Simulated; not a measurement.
## ZrS2: computed property card

ZrS$_{2}$:
Space group P-3m1 (No. 164); a = b = 3.6350 Å, c = 5.7196 Å, α = β = 90.00°, γ = 120.00°

```json
[
 {"atom": "Zr", "site": "1a", "symmetry": "-3m.", "x": "0.0000", "y": "0.0000", "z": "0.0000"},
 {"atom": "S", "site": "2d", "symmetry": "3m.", "x": "0.3333", "y": "0.6667", "z": "0.2553"}
]
```

Space group P-3m1 (No. 164), CdI2 type; conventional cell a = b = 3.6350 Å, c = 5.7196 Å, α = β = 90.00°, γ = 120.00°.

Method: PBE+D3(BJ) in a plane-wave PAW code. Geometry: relaxed at this level of theory. Other levels are named where they apply.

Cell and energy:

- Volume per atom = 21.82 Å³
- Density = 3.94 g/cm³
- Formation energy from the elements (no fitted shifts) = -1.59 eV/atom

Electronic structure:

- Band gap: 0.66 eV (indirect)
- Valence-band maximum: at Γ
- Conduction-band minimum: at L (3 equivalent valleys)
- Smallest direct gap on the standard path: 1.41 eV
- Electron effective mass: 0.29, 0.72, 2.5 mₑ (principal values)
- Electron effective mass with spin–orbit coupling: 0.29, 0.72, 2.5 mₑ (principal values)
- Hole effective mass: 0.21, 19, 19 mₑ (principal values)
- Hole effective mass with spin–orbit coupling: 0.22, 5.0, 5.0 mₑ (principal values)
- HSE06 gap on the PBE+D3(BJ) cell: 1.42 eV
- Gap with spin–orbit coupling: 0.65 eV
- Z2 indices of the occupied bands with spin–orbit coupling: 0;(000)

Mechanics:

Bulk modulus (Birch–Murnaghan fit): 32.0 GPa
Pressure derivative B′: 10.1

Charges:

- Bader charges = Zr +2.06, S -1.03 e

Measured values beside these (the calculation is for a static lattice, so differences also hold thermal and zero-point effects unless the basis says static lattice):

```tsv
quantity	measured	PBE+D3(BJ)	basis and source
gap (eV)	1.70	0.66 (0.65 with spin–orbit coupling); HSE06 1.42	fundamental, indirect; temperature not stated; as given in Miłosz Rybak, Tomasz Woźniak, Magdalena Birowska et al., Nanomaterials (2022), arXiv:2210.12074
a (Å)	3.662	3.635	temperature not stated; as given in Torbjörn Björkman, The Journal of Chemical Physics (2014), arXiv:1406.2436
c (Å)	5.805	5.720	temperature not stated; as given in Torbjörn Björkman, The Journal of Chemical Physics (2014), arXiv:1406.2436
ΔH_f (eV/atom)	-1.96	-1.59	room temperature; 298 K; as given in Yubo Zhang, Daniil A. Kitchaev, Julia Yang et al., npj Computational Materials (2018), doi:10.1038/s41524-018-0065-z
```

The cell was relaxed with PBE+D3(BJ) under the symmetry of its start. No spin polarisation was allowed. The references are the lowest solids computed at this level, not always the standard phases. Spin–orbit coupling is left out wherever it is not named.

Potentials: the later of the program's two PAW sets.
